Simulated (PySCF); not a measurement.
# (E)-diazene (N₂H₂): geometry, NMR shifts, spin-spin couplings, electronic excitations and core binding energies

Wanted: the NMR shifts, spin-spin couplings, electronic excitations and core binding energies of (E)-diazene (N₂H₂) (`[H]/N=N/[H]`), by calculation.

Computed with PySCF 2.14.0, with density-fitted response routines of our own, on a single molecule in the gas phase. Atoms count from 0, in the outputs and in this text.

**What was measured.**

From NIST CCCBDB Release 22 (SRD 101), experimental dipoles, for the gas: dipole moment 0 D.

The runs below are set against these values where they give the same quantity.

## (1) The starting structure

4 atoms, charge 0, multiplicity 1; geometry from: MMFF94s.

Bonds of the start (Å): H0–N1 1.03, N1–N2 1.25, N2–H3 1.03.

## (2) Geometry optimisation at PBE0-D3(BJ)/def2-SVP

What the job is given:

```
{"job": {"xc": "PBE0", "basis": "def2-SVP", "d3": "d3bj", "grid": 1, "kind": "geom"}, "charge": 0, "multiplicity": 1}
H     -1.382259    -0.169618     0.020376
N     -0.501963     0.366505     0.035894
N      0.501963    -0.366505    -0.035894
H      1.382259     0.169618    -0.020376
```

Output:

```text
step   0  E = -110.42478091  max force = 0.038558
step   1  E = -110.42728505  max force = 0.018953
step   2  E = -110.42814416  max force = 0.008500
step   3  E = -110.42831383  max force = 0.000372
step   4  E = -110.42831417  max force = 0.000040
optimisation converged
```

Wall time 1.9 s (1 thread, shared host).

Step by step:

```csv
step,energy from step 0 (eV),largest force component (eV/Å)
0,0.0000,1.9827
1,-0.0681,0.9746
2,-0.0915,0.4371
3,-0.0961,0.0191
4,-0.0961,0.0021
```

Close pairs (by a distance rule), those that changed most:

| bond | before (Å) | after (Å) | change (Å) |
| --- | --- | --- | --- |
| N1–N2 | 1.245 | 1.232 | -0.013 |
| N2–H3 | 1.031 | 1.039 | +0.009 |
| H0–N1 | 1.031 | 1.039 | +0.009 |

The next job starts from the end point, and lists it.

```csv
at the end point,value
point group (found at 0.08 Å tolerance),C2h
"rotational constants (GHz, main isotopes)","300.6, 40.035, 35.330"
dipole moment (D),0.00
```

## (3) Shielding tensors: PBE0/pcSseg-1

What the job is given:

```
{"job": {"kind": "nmr", "xc": "PBE0", "basis": "pcSseg-1"}, "charge": 0, "multiplicity": 1}
H     -0.245205    -0.517806     1.224236
N      0.095829     0.213816     0.569535
N     -0.095827    -0.213816    -0.569533
H      0.245203     0.517805    -1.224238
```

Method: GIAO PBE0/pcSseg-1 NMR shielding, non-relativistic, gas phase.

Output:

```text
coarse grid: 3368 points
cycle   1  E = -110.4876926985  dE =  1.358e-01  |g| = 1.706e-01  |ddm| = 1.774e+00
cycle   2  E = -110.4928115083  dE = -5.119e-03  |g| = 5.410e-02  |ddm| = 1.601e-01
cycle   3  E = -110.4932889862  dE = -4.775e-04  |g| = 1.839e-02  |ddm| = 5.162e-02
cycle   4  E = -110.4933576348  dE = -6.865e-05  |g| = 3.418e-03  |ddm| = 1.498e-02
cycle   5  E = -110.4933602546  dE = -2.620e-06  |g| = 3.140e-04  |ddm| = 3.314e-03
final grid: 32728 points
cycle   6  E = -110.5005218726  dE = -8.962e-06  |g| = 4.550e-03  |ddm| = 1.051e-02
cycle   7  E = -110.5005220794  dE = -2.069e-07  |g| = 4.492e-03  |ddm| = 6.509e-03
cycle   8  E = -110.5005264181  dE = -4.339e-06  |g| = 6.937e-05  |ddm| = 3.281e-03
cycle   9  E = -110.5005264192  dE = -1.093e-09  |g| = 1.392e-05  |ddm| = 7.716e-05
cycle  10  E = -110.5005264193  dE = -8.998e-11  |g| = 4.200e-06  |ddm| = 2.725e-05
converged SCF energy = -110.5005264193

GIAO shielding tensors (ppm)
atom      isotropic    diamagn.    paramagn.     s11        s22        s33       span
  0 H       13.223      29.724     -16.501     -9.443     23.289     25.821     35.264
  1 N     -423.342     316.626    -739.968  -1209.598   -217.339    156.911   1366.509
  2 N     -423.342     316.627    -739.968  -1209.597   -217.339    156.910   1366.507
  3 H       13.223      29.724     -16.501     -9.443     23.289     25.821     35.264
```

Run time: 1.2 s. Hardware: 1 thread, shared host.

Shifts follow as δ = σ(reference) − σ, with reference shieldings (ppm) from runs at the same level and on the same kind of geometry: ¹H TMS 31.27, ¹⁵N NH3 265.7. The references are single molecules in the gas phase, so shifts against H2O, NH3, PH3, H3PO4 or CFCl3 are not on the usual liquid scales and can be off by tens of ppm. Atoms listed in one row are averaged.

```
 atoms                  environment  σ (ppm)  δ (ppm)
H0, H3  hydrogen on an azo nitrogen    13.22    18.04
N1, N2                 azo nitrogen   -423.3    689.0
```

The run also stored atomic charges by several schemes (e):

```csv
atoms,Mulliken,IAO,Hirshfeld,ESP fit
"N1, N2",-0.19,-0.26,-0.11,-0.34
```

Mayer bond orders: N1–N2 1.92.

## (4) Indirect couplings: B3LYP/pcJ-1

What the job is given:

```
{"job": {"kind": "j", "xc": "B3LYP", "basis": "pcJ-1"}, "charge": 0, "multiplicity": 1}
H     -0.245205    -0.517806     1.224236
N      0.095829     0.213816     0.569535
N     -0.095827    -0.213816    -0.569533
H      0.245203     0.517805    -1.224238
```

Level: B3LYP/pcJ-1 indirect spin-spin coupling, non-relativistic, gas phase.

Output:

```text
coarse grid: 3368 points
cycle   1  E = -110.6264032910  dE =  1.304e-01  |g| = 1.876e-01  |ddm| = 1.627e+00
cycle   2  E = -110.6311630546  dE = -4.760e-03  |g| = 8.543e-02  |ddm| = 2.099e-01
cycle   3  E = -110.6323300736  dE = -1.167e-03  |g| = 3.635e-02  |ddm| = 8.624e-02
cycle   4  E = -110.6325897077  dE = -2.596e-04  |g| = 3.920e-03  |ddm| = 2.672e-02
cycle   5  E = -110.6325928786  dE = -3.171e-06  |g| = 3.081e-04  |ddm| = 3.184e-03
final grid: 32728 points
cycle   6  E = -110.6444933070  dE = -1.908e-05  |g| = 3.377e-03  |ddm| = 6.866e-03
cycle   7  E = -110.6444930177  dE =  2.893e-07  |g| = 3.592e-03  |ddm| = 4.891e-03
cycle   8  E = -110.6444957186  dE = -2.701e-06  |g| = 9.460e-05  |ddm| = 2.572e-03
cycle   9  E = -110.6444957198  dE = -1.234e-09  |g| = 1.725e-05  |ddm| = 8.245e-05
cycle  10  E = -110.6444957199  dE = -7.827e-11  |g| = 6.984e-06  |ddm| = 2.383e-05
converged SCF energy = -110.6444957199

Indirect spin-spin couplings (Hz)
  i      j    bonds     total        FC       PSO       DSO        SD
  0 H    1 N    1    -35.736   -37.232     1.327    -0.158     0.328
  0 H    2 N    2     -5.180   -10.215     4.490     0.318     0.228
  0 H    3 H    3     50.605    52.023     3.580    -5.538     0.541
  1 N    2 N    1    -20.976    -3.140   -15.263    -0.002    -2.571
  1 N    3 H    2     -5.180   -10.215     4.490     0.318     0.228
  2 N    3 H    1    -35.736   -37.232     1.327    -0.158     0.328
```

Run time: 1.4 s. Hardware: 1 thread, shared host.

A choice of the couplings up to four bonds, sorted by the number of bonds, with means over like pairs; isotopes 1H, 15N:

```csv
pair,bonds,J (Hz),Fermi contact (Hz),dihedral (°)
H0–N1,1,-35.7,-37.2,–
N1–N2,1,-21.0,-3.1,–
H0–N2,2,-5.2,-10.2,–
H0–H3,3,50.6,52.0,180
```

Quadrupole couplings from the field gradients of the same density:

```csv
atom,isotope,eQq/h (MHz),η
N1,14N,-6.032,0.64
N2,14N,-6.032,0.64
```

Joined with the shifts from before (PBE0/pcSseg-1, unscaled), the couplings predict the line list below for 600 MHz.

¹H NMR δ 18.04 (br s, 2H).

## (5) Ultraviolet spectrum: B3LYP/def2-SVPD

What the job is given:

```
{"job": {"kind": "uv", "xc": "B3LYP", "basis": "def2-SVPD", "ip": true}, "charge": 0, "multiplicity": 1}
H     -0.245205    -0.517806     1.224236
N      0.095829     0.213816     0.569535
N     -0.095827    -0.213816    -0.569533
H      0.245203     0.517805    -1.224238
```

With the program's defaults for keys left out, this is: TDDFT B3LYP/def2-SVPD, vertical, gas phase, core orbitals frozen in the response.

Output:

```text
coarse grid: 3368 points
cycle   1  E = -110.5519617325  dE =  1.241e-01  |g| = 1.481e-01  |ddm| = 2.361e+00
cycle   2  E = -110.5563968457  dE = -4.435e-03  |g| = 6.207e-02  |ddm| = 6.615e-01
cycle   3  E = -110.5571154841  dE = -7.186e-04  |g| = 2.512e-02  |ddm| = 1.906e-01
cycle   4  E = -110.5572630036  dE = -1.475e-04  |g| = 3.091e-03  |ddm| = 4.749e-02
cycle   5  E = -110.5572653114  dE = -2.308e-06  |g| = 3.092e-04  |ddm| = 3.782e-03
final grid: 32728 points
cycle   6  E = -110.5677001989  dE = -8.500e-06  |g| = 3.002e-03  |ddm| = 1.940e-02
cycle   7  E = -110.5676996389  dE =  5.600e-07  |g| = 3.385e-03  |ddm| = 1.162e-02
cycle   8  E = -110.5677023935  dE = -2.755e-06  |g| = 6.009e-05  |ddm| = 6.036e-03
cycle   9  E = -110.5677023944  dE = -9.071e-10  |g| = 1.250e-05  |ddm| = 1.196e-04
converged SCF energy = -110.5677023944

Static polarisability (au): isotropic 17.838, principal 12.332 16.710 24.471

Singlet excitations
state   eV       nm        f      main configurations
  1   3.1993    387.5   0.00000   H->L 1.00
  2   6.6311    187.0   0.00000   H->L+1 1.00
  3   7.2200    171.7   0.09339   H->L+2 1.00
  4   8.6892    142.7   0.01545   H-2->L 0.99
  5   9.5862    129.3   0.30996   H-1->L 0.63, H->L+3 0.33
  6   9.7368    127.3   0.00000   H-3->L 0.98
  7  10.0839    123.0   0.00394   H->L+4 1.00
  8  10.1024    122.7   0.02032   H->L+3 0.67, H-1->L 0.29
  9  10.5445    117.6   0.00000   H->L+5 0.95
 10  10.8454    114.3   0.00000   H->L+6 0.99

Triplet excitations (Tamm-Dancoff, eV): 2.1210 5.4508 6.2550 6.6289
Vertical ionisation energy (delta-SCF) = 10.2274 eV
Vertical electron affinity (delta-SCF) = -1.1235 eV
```

It took 3 s on 1 thread, shared host.

The orbitals next to the gap, with their largest atomic shares:

```
orbital      eV                      atoms
 HOMO−3  -13.64  N2 38 %, N1 38 %, H3 12 %
 HOMO−2  -12.27   N1 45 %, N2 45 %, H0 5 %
 HOMO−1  -11.19   N1 46 %, N2 46 %, H0 4 %
   HOMO   -6.88   N2 42 %, N1 42 %, H3 8 %
   LUMO   -1.87           N2 46 %, N1 46 %
 LUMO+1    1.03  N1 28 %, N2 28 %, H0 22 %
 LUMO+2    1.49   H3 42 %, H0 42 %, N2 8 %
```

With each of the 10 states as a Gaussian band of 0.4 eV half-width at 1/e, the curve within the window shown has maxima at 171 nm (ε 3,800), 129 nm (ε 13,000) L/(mol cm). Beyond the last state computed it falls off for lack of states. The curve at chosen wavelengths:

(nm, ε (L/mol/cm)): (111, 1), (126, 9495), (140, 931), (155, 125), (169, 3526), (184, 840), (199, 8), (213, 0), (228, 0), (242, 0), (257, 0), (272, 0), (286, 0), (301, 0), (315, 0), (330, 0), (345, 0), (359, 0), (374, 0), (388, 0), (403, 0), (418, 0), (432, 0), (447, 0), (461, 0), (476, 0)

Ground-state properties from the same run:

| property | computed | measured |
| --- | --- | --- |
| dipole moment (D) | 0.00 | 0.00 |
| polarisability (Å³) | 2.64 | – |
| HOMO–LUMO gap (eV) | 5.02 | – |
| −ε(HOMO) (eV) | 6.88 | – |

Measured: gas; NIST CCCBDB Release 22 (SRD 101), experimental dipoles.

## (6) NMR shieldings: PBE0/pcSseg-2

What the job is given:

```
{"job": {"kind": "nmr", "xc": "PBE0", "basis": "pcSseg-2", "pop": false}, "charge": 0, "multiplicity": 1}
H     -0.245205    -0.517806     1.224236
N      0.095829     0.213816     0.569535
N     -0.095827    -0.213816    -0.569533
H      0.245203     0.517805    -1.224238
```

Level: GIAO PBE0/pcSseg-2 NMR shielding, non-relativistic, gas phase.

Output:

```text
coarse grid: 3368 points
cycle   1  E = -110.5507160841  dE =  1.246e-01  |g| = 1.740e-01  |ddm| = 1.404e+00
cycle   2  E = -110.5557908753  dE = -5.075e-03  |g| = 6.594e-02  |ddm| = 2.167e-01
cycle   3  E = -110.5564593830  dE = -6.685e-04  |g| = 2.387e-02  |ddm| = 6.371e-02
cycle   4  E = -110.5565759223  dE = -1.165e-04  |g| = 4.509e-03  |ddm| = 2.157e-02
cycle   5  E = -110.5565804503  dE = -4.528e-06  |g| = 3.917e-04  |ddm| = 3.445e-03
final grid: 32728 points
cycle   6  E = -110.5595679523  dE = -2.032e-05  |g| = 4.727e-03  |ddm| = 1.116e-02
cycle   7  E = -110.5595675607  dE =  3.916e-07  |g| = 4.971e-03  |ddm| = 7.419e-03
cycle   8  E = -110.5595729128  dE = -5.352e-06  |g| = 9.901e-05  |ddm| = 3.784e-03
cycle   9  E = -110.5595729143  dE = -1.473e-09  |g| = 2.198e-05  |ddm| = 7.278e-05
cycle  10  E = -110.5595729144  dE = -8.532e-11  |g| = 3.615e-06  |ddm| = 1.423e-05
converged SCF energy = -110.5595729144

GIAO shielding tensors (ppm)
atom      isotropic    diamagn.    paramagn.     s11        s22        s33       span
  0 H       13.845      29.745     -15.900     -6.717     22.516     25.735     32.452
  1 N     -412.912     312.402    -725.313  -1163.147   -233.207    157.618   1320.765
  2 N     -412.912     312.402    -725.314  -1163.146   -233.207    157.617   1320.763
  3 H       13.845      29.745     -15.900     -6.717     22.516     25.735     32.452
```

It took 1.6 s on 1 thread, shared host.

This run: δ N1 674.6, H0 17.40 ppm (means over like atoms).

## (7) X-ray photoelectron lines: SCAN, X2C

What the job is given:

```
{"job": {"kind": "xps"}, "charge": 0, "multiplicity": 1}
H     -0.245205    -0.517806     1.224236
N      0.095829     0.213816     0.569535
N     -0.095827    -0.213816    -0.569533
H      0.245203     0.517805    -1.224238
```

Level: delta-SCF UKS SCAN, pcX-2 on the ionised atom, pcseg-1 elsewhere, spin-free X2C.

Output:

```text
ground state, core basis on atom 1 (N), 69 functions
  cycle   1  E = -110.64835526  |g| = 1.85e-01
  cycle   2  E = -110.65049520  |g| = 1.46e-01
  cycle   3  E = -110.65493256  |g| = 4.41e-02
  cycle   4  E = -110.65518486  |g| = 2.61e-02
  cycle   5  E = -110.65532263  |g| = 5.46e-03
  cycle   6  E = -110.65532954  |g| = 2.90e-04
  E(ground) = -110.65841936 Eh
hole in N 1s of atom 1
  cycle   1  E = -95.01337498  |g| = 1.83e+00
  cycle   2  E = -94.16950269  |g| = 2.19e+00
  cycle   3  E = -95.41706312  |g| = 8.32e-01
  cycle   4  E = -95.62543475  |g| = 3.57e-01
  cycle   5  E = -95.68241776  |g| = 4.44e-02
  cycle   6  E = -95.68340133  |g| = 1.10e-02
  cycle   7  E = -95.68355139  |g| = 5.39e-03
  cycle   8  E = -95.68362930  |g| = 3.87e-03
  cycle   9  E = -95.68367064  |g| = 1.82e-03
  cycle  10  E = -95.68367656  |g| = 8.05e-04
  cycle  11  E = -95.68367857  |g| = 5.73e-04
  cycle  12  E = -95.68367947  |g| = 5.31e-04
  cycle  13  E = -95.68368133  |g| = 5.20e-04
  cycle  14  E = -95.68368638  |g| = 4.53e-04
  E(ion) = -95.68576293 Eh   <S^2> = 0.8140   hole on atom = 1.000   binding energy = 407.427 eV
```

Run time: 1.4 s. Hardware: 1 thread, shared host.

Binding energies by hole, beside the orbital energy of the ground state; the difference holds orbital relaxation and, for a density functional, its self-interaction error:

```csv
hole,stands for,environment,ΔSCF (eV),−ε (eV),⟨S²⟩
N1s on N1,"N1, N2",azo nitrogen,407.43,387.5,0.814
```

Each hole run stands for the others of its class of like atoms.

## (8) Side by side: NMR shifts

Shifts (ppm), means over like atoms, with basis size and wall time:

| run | H0 | N1 | functions | time |
| --- | --- | --- | --- | --- |
| PBE0/pcSseg-1 | 18.04 | 689.0 | 44 | 1.2 s |
| PBE0/pcSseg-2 | 17.40 | 674.6 | 100 | 1.6 s |

## (9) Summary of results

| quantity | value |
| --- | --- |
| point group | C2h |
| rotational constants (main isotopes) | 300.63, 40.04, 35.33 GHz |
| ¹H shifts against TMS (PBE0/pcSseg-1, means over atoms taken as alike) | 18.04 ppm |
| ¹⁵N shifts against NH3 (PBE0/pcSseg-1, means over atoms taken as alike) | 689.0 ppm |
| largest coupling of the table (B3LYP/pcJ-1) | ³J(H,H) H0–H3, 50.6 Hz |
| lowest singlet (B3LYP/def2-SVPD) | 3.20 eV (388 nm), f = 0.000 |
| brightest single state of those computed | state 5, 9.59 eV, f = 0.310 |
| lowest triplet | 2.12 eV |
| vertical ionisation energy (ΔSCF) | 10.23 eV |
| vertical electron affinity (ΔSCF) | -1.12 eV (unbound: the value hangs on the basis) |
| N1s binding energies, SCAN/pcX-2 | N1 407.43 eV |
| range of the shift of N1 | 674.6 to 689.0 ppm |

Relaxing lowered the energy by 0.096 eV in 4 steps; the close pair that moved most is N1–N2, from 1.245 to 1.232 Å. At PBE0/pcSseg-1: Shielding is most anisotropic at N1, N2 (span 1367 ppm, paramagnetic term -740 ppm). Of the pairs tabulated at B3LYP/pcJ-1, H0–H3 couples most strongly (50.6 Hz; Fermi contact 52.0 Hz). The lowest singlet, at 3.20 eV, is HOMO→LUMO 1.00 and is dark; of the 10 states computed, the strongest absorption comes from state 5 at 9.59 eV. The lowest triplet lies 1.08 eV below the lowest singlet (triplets in Tamm-Dancoff, singlets in full TDDFT). At B3LYP/def2-SVPD, the highest states lie near or above the ionisation energy, where they hang on the basis. ΔSCF puts the ionisation energy at 10.23 eV, 3.34 eV above −ε(HOMO). The dipole moment, 0.00 D, compares with 0.00 D measured. In ppm, N1 (with its like atoms) moves most: its shift spreads over 14.4 ppm, from 674.6 (PBE0/pcSseg-2) to 689.0 (PBE0/pcSseg-1).
